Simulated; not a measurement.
# AlNH₃ (doublet): PBE, r2SCAN, PBE0, B3LYP, wB97M-V, B2PLYP, RPA-PBE over vertical spin and charge gaps, cc-pVTZ, part 2 of 3

Gaussian basis; cc-pVTZ, all electrons in the functionals, frozen cores in the correlation of double hybrids and RPA.

## (12) PBE0, charge 1, singlet

in.yaml reads:

```yaml
crystal:
  periodic: [false, false, false]
  atoms:
    - {symbol: Al, position_ang: [0.000000, 0.000000, 0.585096]}
    - {symbol: N, position_ang: [0.000000, 0.000000, -1.159176]}
    - {symbol: H, position_ang: [0.000000, 1.407264, 1.304973]}
    - {symbol: H, position_ang: [0.000000, -1.407264, 1.304973]}
    - {symbol: H, position_ang: [0.000000, 0.000000, -2.164038]}
basis:
  gaussian: {orbitals: cc-pVTZ}
total_charge: 1
magnetization: {spin_polarized: true, initial_magnetization: 0}
hamiltonian: {xc: {name: PBE0}}
output: {forces: true, orbitals: {seedname: orbitals}}
```

The run is started by

```
$ dft run in.yaml --threads 1 --pin off --events-out ev --progress --plain --max-ram 2816MiB --backend cpu
```

Standard output (excerpt; [...] marks lines left out):

```text
Functional definition: PBE0
  name "PBE0"
  cite "Adamo & Barone, J. Chem. Phys. 110, 6158 (1999) doi:10.1063/1.478522"
  cite "Perdew, Burke & Ernzerhof, Phys. Rev. Lett. 77, 3865 (1996) doi:10.1103/PhysRevLett.77.3865"
  parent pbe
[...]
643 factors; their error is unknown
[...]
mean field -8119.70337820 eV, -298.3935954163 hartree, gradient 4.8e-7 eV, S^2 0.976922; 8 other end points of the search recorded, 0 dependent functions left out
[...]
Atom 1 at     0.000000     0.000000    -1.159176 Å, force     0.000000     0.000000    -1.229043 eV/Å
Atom 2 at     0.000000     1.407264     1.304973 Å, force     0.000000     0.257974    -0.104443 eV/Å
Atom 3 at     0.000000    -1.407264     1.304973 Å, force    -0.000000    -0.257974    -0.104443 eV/Å
Atom 4 at     0.000000     0.000000    -2.164038 Å, force    -0.000000    -0.000000    -0.741407 eV/Å
Dipole moment:     0.000000     0.000000    -0.240824 e Å
```

Wall time 13 s (1 thread of AMD EPYC 7R13, shared host); peak memory 0.27 GiB.

From the report: ⟨S²⟩ of the determinant 0.977 (pure singlet: 0.00). The determinant is far from a pure spin state, so its energy mixes those of several spin states (harmless only where they are near-degenerate, as at dissociation).

From charge 0, doublet: +231.6 kcal/mol.

## (13) PBE0, charge 1, triplet

Changes to in.yaml since step 12:

```diff
@@ -11,3 +11,3 @@
 total_charge: 1
-magnetization: {spin_polarized: true, initial_magnetization: 0}
+magnetization: {spin_polarized: true, initial_magnetization: 2}
 hamiltonian: {xc: {name: PBE0}}
```

The run is started by

```
$ dft run in.yaml --threads 2 --pin off --events-out ev --progress --plain --max-ram 16896MiB --backend cuda --devices 0, --max-vram 18GiB
```

Standard output (excerpt; [...] marks lines left out):

```text
Functional definition: PBE0
  name "PBE0"
  cite "Adamo & Barone, J. Chem. Phys. 110, 6158 (1999) doi:10.1063/1.478522"
  cite "Perdew, Burke & Ernzerhof, Phys. Rev. Lett. 77, 3865 (1996) doi:10.1103/PhysRevLett.77.3865"
  parent pbe
[...]
643 factors; their error is unknown
[...]
mean field -8120.12434823 eV, -298.4090657797 hartree, gradient 3.6e-5 eV, S^2 2.014551; 3 other end points of the search recorded, 0 dependent functions left out
[...]
Atom 1 at     0.000000     0.000000    -1.159176 Å, force     0.000000     0.000000    -1.943403 eV/Å
Atom 2 at     0.000000     1.407264     1.304973 Å, force     0.000000     0.156788    -0.236094 eV/Å
Atom 3 at     0.000000    -1.407264     1.304973 Å, force     0.000000    -0.156788    -0.236094 eV/Å
Atom 4 at     0.000000     0.000000    -2.164038 Å, force    -0.000000    -0.000000    -0.825308 eV/Å
Dipole moment:     0.000000     0.000000    -0.401974 e Å
```

Run time: 11 s. Hardware: 1 × H100 (card shared with other runs) with 2 threads of AMD EPYC 7R13, shared host; peak host memory 0.81 GiB.

From the report: ⟨S²⟩ of the determinant 2.015 (pure triplet: 2.00).

From charge 0, doublet: +221.9 kcal/mol.

## (14) B3LYP, charge 0, doublet

Changes to in.yaml since step 13:

```diff
@@ -10,5 +10,3 @@
   gaussian: {orbitals: cc-pVTZ}
-total_charge: 1
-magnetization: {spin_polarized: true, initial_magnetization: 2}
-hamiltonian: {xc: {name: PBE0}}
-output: {forces: true, orbitals: {seedname: orbitals}}
+magnetization: {spin_polarized: true, initial_magnetization: 1}
+hamiltonian: {xc: {name: B3LYP}}
```

Same command.

Standard output (excerpt; [...] marks lines left out):

```text
Functional definition: B3LYP
  name "B3LYP"
  cite "Stephens, Devlin, Chabalowski & Frisch, J. Phys. Chem. 98, 11623 (1994) doi:10.1021/j100096a001"
  cite "Becke, Phys. Rev. A 38, 3098 (1988) doi:10.1103/PhysRevA.38.3098"
  cite "Lee, Yang & Parr, Phys. Rev. B 37, 785 (1988) doi:10.1103/PhysRevB.37.785"
  cite "Vosko, Wilk & Nusair, Can. J. Phys. 58, 1200 (1980) doi:10.1139/p80-159"
[...]
640 factors; their error is unknown
[...]
mean field -8135.54719635 eV, -298.9758449939 hartree, gradient 8.7e-6 eV, S^2 0.755479; 1 other end points of the search recorded, 0 dependent functions left out
reference -8135.54742985 eV, -298.9758535748 hartree; 12, 11 occupied and 94, 95 virtual orbitals, 640 factors
Total energy: -8135.54742985 eV, -298.9758535748 hartree
```

Wall time 3.3 s (1 × H100 (card shared with other runs) with 2 threads of AMD EPYC 7R13, shared host); peak host memory 0.81 GiB.

From the report: ⟨S²⟩ of the determinant 0.755 (pure doublet: 0.75).

## (15) B3LYP, charge 0, quartet

Changes to in.yaml since step 14:

```diff
@@ -10,3 +10,3 @@
   gaussian: {orbitals: cc-pVTZ}
-magnetization: {spin_polarized: true, initial_magnetization: 1}
+magnetization: {spin_polarized: true, initial_magnetization: 3}
 hamiltonian: {xc: {name: B3LYP}}
```

Same command.

Standard output (excerpt; [...] marks lines left out):

```text
Functional definition: B3LYP
  name "B3LYP"
  cite "Stephens, Devlin, Chabalowski & Frisch, J. Phys. Chem. 98, 11623 (1994) doi:10.1021/j100096a001"
  cite "Becke, Phys. Rev. A 38, 3098 (1988) doi:10.1103/PhysRevA.38.3098"
  cite "Lee, Yang & Parr, Phys. Rev. B 37, 785 (1988) doi:10.1103/PhysRevB.37.785"
  cite "Vosko, Wilk & Nusair, Can. J. Phys. 58, 1200 (1980) doi:10.1139/p80-159"
[...]
640 factors; their error is unknown
[...]
mean field -8130.85805722 eV, -298.8035223092 hartree, gradient 3.9e-5 eV, S^2 3.762624; 1 other end points of the search recorded, 0 dependent functions left out
reference -8130.85829602 eV, -298.8035310849 hartree; 13, 10 occupied and 93, 96 virtual orbitals, 640 factors
Total energy: -8130.85829602 eV, -298.8035310849 hartree
```

Wall time 3.8 s (1 × H100 (card shared with other runs) with 2 threads of AMD EPYC 7R13, shared host); peak host memory 0.81 GiB.

From the report: ⟨S²⟩ of the determinant 3.763 (pure quartet: 3.75).

From charge 0, doublet: +108.1 kcal/mol.

## (16) B3LYP, charge 1, singlet

Changes to in.yaml since step 15:

```diff
@@ -10,3 +10,4 @@
   gaussian: {orbitals: cc-pVTZ}
-magnetization: {spin_polarized: true, initial_magnetization: 3}
+total_charge: 1
+magnetization: {spin_polarized: true, initial_magnetization: 0}
 hamiltonian: {xc: {name: B3LYP}}
```

The run is started by

```
$ dft run in.yaml --threads 1 --pin off --events-out ev --progress --plain --max-ram 2816MiB --backend cpu
```

Standard output (excerpt; [...] marks lines left out):

```text
Functional definition: B3LYP
  name "B3LYP"
  cite "Stephens, Devlin, Chabalowski & Frisch, J. Phys. Chem. 98, 11623 (1994) doi:10.1021/j100096a001"
  cite "Becke, Phys. Rev. A 38, 3098 (1988) doi:10.1103/PhysRevA.38.3098"
  cite "Lee, Yang & Parr, Phys. Rev. B 37, 785 (1988) doi:10.1103/PhysRevB.37.785"
  cite "Vosko, Wilk & Nusair, Can. J. Phys. 58, 1200 (1980) doi:10.1139/p80-159"
[...]
640 factors; their error is unknown
[...]
mean field -8125.47367369 eV, -298.6056498642 hartree, gradient 3.6e-6 eV, S^2 0.943324; 8 other end points of the search recorded, 0 dependent functions left out
reference -8125.47389581 eV, -298.6056580270 hartree; 11, 11 occupied and 95, 95 virtual orbitals, 640 factors
Total energy: -8125.47389581 eV, -298.6056580270 hartree
```

Wall time 12 s (1 thread of AMD EPYC 7R13, shared host); peak memory 0.27 GiB.

From the report: ⟨S²⟩ of the determinant 0.943 (pure singlet: 0.00). The determinant is far from a pure spin state, so its energy mixes those of several spin states (harmless only where they are near-degenerate, as at dissociation).

From charge 0, doublet: +232.3 kcal/mol.

## (17) B3LYP, charge 1, triplet

Changes to in.yaml since step 16:

```diff
@@ -11,3 +11,3 @@
 total_charge: 1
-magnetization: {spin_polarized: true, initial_magnetization: 0}
+magnetization: {spin_polarized: true, initial_magnetization: 2}
 hamiltonian: {xc: {name: B3LYP}}
```

The run is started by

```
$ dft run in.yaml --threads 2 --pin off --events-out ev --progress --plain --max-ram 16896MiB --backend cuda --devices 0, --max-vram 18GiB
```

Standard output (excerpt; [...] marks lines left out):

```text
Functional definition: B3LYP
  name "B3LYP"
  cite "Stephens, Devlin, Chabalowski & Frisch, J. Phys. Chem. 98, 11623 (1994) doi:10.1021/j100096a001"
  cite "Becke, Phys. Rev. A 38, 3098 (1988) doi:10.1103/PhysRevA.38.3098"
  cite "Lee, Yang & Parr, Phys. Rev. B 37, 785 (1988) doi:10.1103/PhysRevB.37.785"
  cite "Vosko, Wilk & Nusair, Can. J. Phys. 58, 1200 (1980) doi:10.1139/p80-159"
[...]
640 factors; their error is unknown
[...]
mean field -8125.83577178 eV, -298.6189567235 hartree, gradient 3.7e-5 eV, S^2 2.013362; 3 other end points of the search recorded, 0 dependent functions left out
reference -8125.83599315 eV, -298.6189648587 hartree; 12, 10 occupied and 94, 96 virtual orbitals, 640 factors
Total energy: -8125.83599315 eV, -298.6189648587 hartree
```

It took 3.9 s on 1 × H100 (card shared with other runs) with 2 threads of AMD EPYC 7R13, shared host; peak host memory 0.82 GiB.

From the report: ⟨S²⟩ of the determinant 2.013 (pure triplet: 2.00).

From charge 0, doublet: +224.0 kcal/mol.

## (18) wB97M-V, charge 0, doublet

Changes to in.yaml since step 17:

```diff
@@ -10,4 +10,4 @@
   gaussian: {orbitals: cc-pVTZ}
-total_charge: 1
-magnetization: {spin_polarized: true, initial_magnetization: 2}
-hamiltonian: {xc: {name: B3LYP}}
+magnetization: {spin_polarized: true, initial_magnetization: 1}
+hamiltonian: {xc: {name: wB97M-V}}
+output: {orbitals: {seedname: orbitals}}
```

Launched as before.

Standard output (excerpt; [...] marks lines left out):

```text
Functional definition: wB97M-V
  name "wB97M-V"
  cite "Mardirossian & Head-Gordon, J. Chem. Phys. 144, 214110 (2016) doi:10.1063/1.4952647"
  cite "Becke, J. Chem. Phys. 107, 8554 (1997) doi:10.1063/1.475007"
  cite "Vydrov & Van Voorhis, J. Chem. Phys. 133, 244103 (2010) doi:10.1063/1.3521275"
  # Of w^i u^j: cxij and so on, Table III.
[...]
  gx(w, u) = 1 - cx + cx01*u + cx10*w
[...]
      + integral(e_c_pw_mod_opposite_spin*gos(b97_w_opposite, b97_u_opposite)) + vv10(b, c)
628 factors; their error is unknown
153 factors; integrals over basis functions are off by at most 2.2e-5 eV
[...]
mean field -8133.51377166 eV, -298.9011180150 hartree, gradient 2.7e-5 eV, S^2 0.755408; 1 other end points of the search recorded, 0 dependent functions left out
reference -8133.51382069 eV, -298.9011198168 hartree; 12, 11 occupied and 94, 95 virtual orbitals, 628 factors
Total energy: -8133.51382069 eV, -298.9011198168 hartree
```

It took 8 s on 1 × H100 (card shared with other runs) with 2 threads of AMD EPYC 7R13, shared host; peak host memory 0.89 GiB.

From the report: ⟨S²⟩ of the determinant 0.755 (pure doublet: 0.75).

## (19) wB97M-V, charge 0, quartet

Changes to in.yaml since step 18:

```diff
@@ -10,4 +10,4 @@
   gaussian: {orbitals: cc-pVTZ}
-magnetization: {spin_polarized: true, initial_magnetization: 1}
+magnetization: {spin_polarized: true, initial_magnetization: 3}
 hamiltonian: {xc: {name: wB97M-V}}
-output: {orbitals: {seedname: orbitals}}
+output: {forces: true, orbitals: {seedname: orbitals}}
```

The command is unchanged.

Standard output:

```text
Functional definition: wB97M-V
  name "wB97M-V"
  cite "Mardirossian & Head-Gordon, J. Chem. Phys. 144, 214110 (2016) doi:10.1063/1.4952647"
  cite "Becke, J. Chem. Phys. 107, 8554 (1997) doi:10.1063/1.475007"
  cite "Vydrov & Van Voorhis, J. Chem. Phys. 133, 244103 (2010) doi:10.1063/1.3521275"
  # Of w^i u^j: cxij and so on, Table III.
  parameter omega = 0.3/bohr
  parameter cx = 0.15
  parameter cx01 = 1.007
  parameter cx10 = 0.259
  parameter css00 = 0.443
  parameter css04 = -1.437
  parameter css10 = -4.535
  parameter css20 = -3.390
  parameter css43 = 4.278
  parameter cos00 = 1.000
  parameter cos10 = 1.358
  parameter cos20 = 2.924
  parameter cos21 = -8.812
  parameter cos60 = -1.390
  parameter cos61 = 9.142
  parameter b = 6.0
  parameter c = 0.01
  gx(w, u) = 1 - cx + cx01*u + cx10*w
  gss(w, u) = css00 + css04*u^4 + css10*w + css20*w^2 + css43*w^4*u^3
  gos(w, u) = cos00 + cos10*w + (cos20 + cos21*u)*w^2 + (cos60 + cos61*u)*w^6
  exchange = spin_sum(e_x_unif_sr(omega)*gx(b97_w, b97_u_x)) + cx*exact_x_sr(omega) + exact_x_lr(omega)
  correlation = spin_sum(e_c_pw_mod_same_spin*gss(b97_w, b97_u_same))
      + integral(e_c_pw_mod_opposite_spin*gos(b97_w_opposite, b97_u_opposite)) + vv10(b, c)
628 factors; their error is unknown
153 factors; integrals over basis functions are off by at most 2.2e-5 eV
mean field evaluation 1: about -8127.4545 eV, gradient 1.5e1 eV
mean field evaluation 2: about -8127.8193 eV, gradient 1.3e1 eV
mean field evaluation 4: about -8128.4813 eV, gradient 6.8e-1 eV
mean field evaluation 8: about -8128.4956 eV, gradient 1.0e-1 eV
mean field evaluation 16: about -8128.5018 eV, gradient 1.1e-4 eV
mean field -8128.50176538 eV, -298.7169301815 hartree, gradient 4.3e-5 eV, S^2 3.762750; 2 other end points of the search recorded, 0 dependent functions left out
the calculation of the forces begins
reference -8128.50180910 eV, -298.7169317881 hartree; 13, 10 occupied and 93, 96 virtual orbitals, 628 factors
Total energy: -8128.50180910 eV, -298.7169317881 hartree
Atom 0 at     0.000000     0.000000     0.585096 Å, force    -0.000000    -0.000000     4.295142 eV/Å
Atom 1 at     0.000000     0.000000    -1.159176 Å, force     0.000000     0.000000    -3.309479 eV/Å
Atom 2 at     0.000000     1.407264     1.304973 Å, force     0.000000     0.132561    -0.287132 eV/Å
Atom 3 at     0.000000    -1.407264     1.304973 Å, force     0.000000    -0.132561    -0.287132 eV/Å
Atom 4 at     0.000000     0.000000    -2.164038 Å, force    -0.000000    -0.000000    -0.411398 eV/Å
Dipole moment:     0.000000     0.000000    -0.968465 e Å
```

It took 8.5 s on 1 × H100 (card shared with other runs) with 2 threads of AMD EPYC 7R13, shared host; peak host memory 0.88 GiB.

From the report: ⟨S²⟩ of the determinant 3.763 (pure quartet: 3.75).

From charge 0, doublet: +115.6 kcal/mol.

## (20) wB97M-V, charge 1, singlet

Changes to in.yaml since step 19:

```diff
@@ -10,3 +10,4 @@
   gaussian: {orbitals: cc-pVTZ}
-magnetization: {spin_polarized: true, initial_magnetization: 3}
+total_charge: 1
+magnetization: {spin_polarized: true, initial_magnetization: 0}
 hamiltonian: {xc: {name: wB97M-V}}
```

The run is started by

```
$ dft run in.yaml --threads 1 --pin off --events-out ev --progress --plain --max-ram 2816MiB --backend cpu
```

Standard output:

```text
Functional definition: wB97M-V
  name "wB97M-V"
  cite "Mardirossian & Head-Gordon, J. Chem. Phys. 144, 214110 (2016) doi:10.1063/1.4952647"
  cite "Becke, J. Chem. Phys. 107, 8554 (1997) doi:10.1063/1.475007"
  cite "Vydrov & Van Voorhis, J. Chem. Phys. 133, 244103 (2010) doi:10.1063/1.3521275"
  # Of w^i u^j: cxij and so on, Table III.
  parameter omega = 0.3/bohr
  parameter cx = 0.15
  parameter cx01 = 1.007
  parameter cx10 = 0.259
  parameter css00 = 0.443
  parameter css04 = -1.437
  parameter css10 = -4.535
  parameter css20 = -3.390
  parameter css43 = 4.278
  parameter cos00 = 1.000
  parameter cos10 = 1.358
  parameter cos20 = 2.924
  parameter cos21 = -8.812
  parameter cos60 = -1.390
  parameter cos61 = 9.142
  parameter b = 6.0
  parameter c = 0.01
  gx(w, u) = 1 - cx + cx01*u + cx10*w
  gss(w, u) = css00 + css04*u^4 + css10*w + css20*w^2 + css43*w^4*u^3
  gos(w, u) = cos00 + cos10*w + (cos20 + cos21*u)*w^2 + (cos60 + cos61*u)*w^6
  exchange = spin_sum(e_x_unif_sr(omega)*gx(b97_w, b97_u_x)) + cx*exact_x_sr(omega) + exact_x_lr(omega)
  correlation = spin_sum(e_c_pw_mod_same_spin*gss(b97_w, b97_u_same))
      + integral(e_c_pw_mod_opposite_spin*gos(b97_w_opposite, b97_u_opposite)) + vv10(b, c)
628 factors; their error is unknown
153 factors; integrals over basis functions are off by at most 2.2e-5 eV
mean field evaluation 1: about -8089.8363 eV, gradient 7.6e1 eV
mean field evaluation 2: about -7964.7085 eV, gradient 1.3e2 eV
mean field evaluation 4: about -8120.7574 eV, gradient 1.8e1 eV
mean field evaluation 8: about -8122.6871 eV, gradient 1.9e-1 eV
mean field evaluation 16: about -8122.6930 eV, gradient 8.9e-5 eV
mean field evaluation 32: about -8123.1799 eV, gradient 1.4e-2 eV
mean field evaluation 64: about -8122.6845 eV, gradient 4.8e-1 eV
mean field -8123.17988988 eV, -298.5213548641 hartree, gradient 1.0e-6 eV, S^2 0.941810; 8 other end points of the search recorded, 0 dependent functions left out
the calculation of the forces begins
reference -8123.17993829 eV, -298.5213566432 hartree; 11, 11 occupied and 95, 95 virtual orbitals, 628 factors
Total energy: -8123.17993829 eV, -298.5213566432 hartree
Atom 0 at     0.000000     0.000000     0.585096 Å, force    -0.000000    -0.000000     2.445210 eV/Å
Atom 1 at     0.000000     0.000000    -1.159176 Å, force    -0.000000     0.000000    -1.207137 eV/Å
Atom 2 at     0.000000     1.407264     1.304973 Å, force    -0.000000     0.099427    -0.260039 eV/Å
Atom 3 at     0.000000    -1.407264     1.304973 Å, force     0.000000    -0.099427    -0.260039 eV/Å
Atom 4 at     0.000000     0.000000    -2.164038 Å, force    -0.000000     0.000000    -0.717995 eV/Å
Dipole moment:     0.000000     0.000000    -0.269987 e Å
```

Run time: 43 s. Hardware: 1 thread of AMD EPYC 7R13, shared host; peak memory 0.37 GiB.

From the report: ⟨S²⟩ of the determinant 0.942 (pure singlet: 0.00). The determinant is far from a pure spin state, so its energy mixes those of several spin states (harmless only where they are near-degenerate, as at dissociation).

From charge 0, doublet: +238.3 kcal/mol.

## (21) wB97M-V, charge 1, triplet

Changes to in.yaml since step 20:

```diff
@@ -11,3 +11,3 @@
 total_charge: 1
-magnetization: {spin_polarized: true, initial_magnetization: 0}
+magnetization: {spin_polarized: true, initial_magnetization: 2}
 hamiltonian: {xc: {name: wB97M-V}}
```

The run is started by

```
$ dft run in.yaml --threads 2 --pin off --events-out ev --progress --plain --max-ram 16896MiB --backend cuda --devices 0, --max-vram 18GiB
```

Standard output:

```text
Functional definition: wB97M-V
  name "wB97M-V"
  cite "Mardirossian & Head-Gordon, J. Chem. Phys. 144, 214110 (2016) doi:10.1063/1.4952647"
  cite "Becke, J. Chem. Phys. 107, 8554 (1997) doi:10.1063/1.475007"
  cite "Vydrov & Van Voorhis, J. Chem. Phys. 133, 244103 (2010) doi:10.1063/1.3521275"
  # Of w^i u^j: cxij and so on, Table III.
  parameter omega = 0.3/bohr
  parameter cx = 0.15
  parameter cx01 = 1.007
  parameter cx10 = 0.259
  parameter css00 = 0.443
  parameter css04 = -1.437
  parameter css10 = -4.535
  parameter css20 = -3.390
  parameter css43 = 4.278
  parameter cos00 = 1.000
  parameter cos10 = 1.358
  parameter cos20 = 2.924
  parameter cos21 = -8.812
  parameter cos60 = -1.390
  parameter cos61 = 9.142
  parameter b = 6.0
  parameter c = 0.01
  gx(w, u) = 1 - cx + cx01*u + cx10*w
  gss(w, u) = css00 + css04*u^4 + css10*w + css20*w^2 + css43*w^4*u^3
  gos(w, u) = cos00 + cos10*w + (cos20 + cos21*u)*w^2 + (cos60 + cos61*u)*w^6
  exchange = spin_sum(e_x_unif_sr(omega)*gx(b97_w, b97_u_x)) + cx*exact_x_sr(omega) + exact_x_lr(omega)
  correlation = spin_sum(e_c_pw_mod_same_spin*gss(b97_w, b97_u_same))
      + integral(e_c_pw_mod_opposite_spin*gos(b97_w_opposite, b97_u_opposite)) + vv10(b, c)
628 factors; their error is unknown
153 factors; integrals over basis functions are off by at most 2.2e-5 eV
mean field evaluation 1: about -8092.8693 eV, gradient 7.4e1 eV
mean field evaluation 2: about -7975.6870 eV, gradient 1.1e2 eV
mean field evaluation 4: about -8120.9429 eV, gradient 2.0e1 eV
mean field evaluation 8: about -8123.7556 eV, gradient 2.9e-1 eV
mean field evaluation 16: about -8123.7673 eV, gradient 7.2e-4 eV
mean field evaluation 32: about -8120.7074 eV, gradient 7.4e-1 eV
mean field -8123.76734219 eV, -298.5429433384 hartree, gradient 4.2e-5 eV, S^2 2.012315; 2 other end points of the search recorded, 0 dependent functions left out
the calculation of the forces begins
reference -8123.76739054 eV, -298.5429451151 hartree; 12, 10 occupied and 94, 96 virtual orbitals, 628 factors
Total energy: -8123.76739054 eV, -298.5429451151 hartree
Atom 0 at     0.000000     0.000000     0.585096 Å, force    -0.000000    -0.000000     3.960529 eV/Å
Atom 1 at     0.000000     0.000000    -1.159176 Å, force     0.000000     0.000000    -2.265156 eV/Å
Atom 2 at     0.000000     1.407264     1.304973 Å, force    -0.000000    -0.046757    -0.427420 eV/Å
Atom 3 at     0.000000    -1.407264     1.304973 Å, force    -0.000000     0.046757    -0.427420 eV/Å
Atom 4 at     0.000000     0.000000    -2.164038 Å, force    -0.000000    -0.000000    -0.840533 eV/Å
Dipole moment:     0.000000     0.000000    -0.500252 e Å
```

Run time: 8 s. Hardware: 1 × H100 (card shared with other runs) with 2 threads of AMD EPYC 7R13, shared host; peak host memory 0.91 GiB.

From the report: ⟨S²⟩ of the determinant 2.012 (pure triplet: 2.00).

From charge 0, doublet: +224.8 kcal/mol.

## (22) B2PLYP, charge 0, doublet

Changes to in.yaml since step 21:

```diff
@@ -10,5 +10,4 @@
   gaussian: {orbitals: cc-pVTZ}
-total_charge: 1
-magnetization: {spin_polarized: true, initial_magnetization: 2}
-hamiltonian: {xc: {name: wB97M-V}}
-output: {forces: true, orbitals: {seedname: orbitals}}
+magnetization: {spin_polarized: true, initial_magnetization: 1}
+hamiltonian: {xc: {name: B2PLYP}}
+correlation: {electrons: outside_noble_gas}
```

Same command.

Standard output (excerpt; [...] marks lines left out):

```text
Functional definition: B2PLYP
  name "B2PLYP"
  cite "Grimme, J. Chem. Phys. 124, 034108 (2006) doi:10.1063/1.2148954"
  cite "Becke, Phys. Rev. A 38, 3098 (1988) doi:10.1103/PhysRevA.38.3098"
  cite "Lee, Yang & Parr, Phys. Rev. B 37, 785 (1988) doi:10.1103/PhysRevB.37.785"
[...]
622 factors; integrals over basis functions are off by at most 1.3e-3 eV
[...]
mean field -8128.07583541 eV, -298.7012775435 hartree, gradient 2.7e-6 eV, S^2 0.757822; 4 other end points of the search recorded, 0 dependent functions left out
6 core orbitals not correlated: weight in the atoms' cores, before any rotation towards them, 1.000 or more for the frozen orbitals, at most 0.000 for the correlated occupied ones
reference -8128.07598540 eV, -298.7012830558 hartree; 6, 5 occupied and 94, 95 virtual orbitals, 622 factors
second order -8.49241278 eV of doubles, -0.00000000 eV of singles
Total energy: -8130.36893685 eV, -298.7855474674 hartree
```

Wall time 11 s (1 × H100 (card shared with other runs) with 2 threads of AMD EPYC 7R13, shared host); peak host memory 0.8 GiB.

From the report: ⟨S²⟩ of the determinant 0.758 (pure doublet: 0.75).

(Part 2 of 3 ends here.)
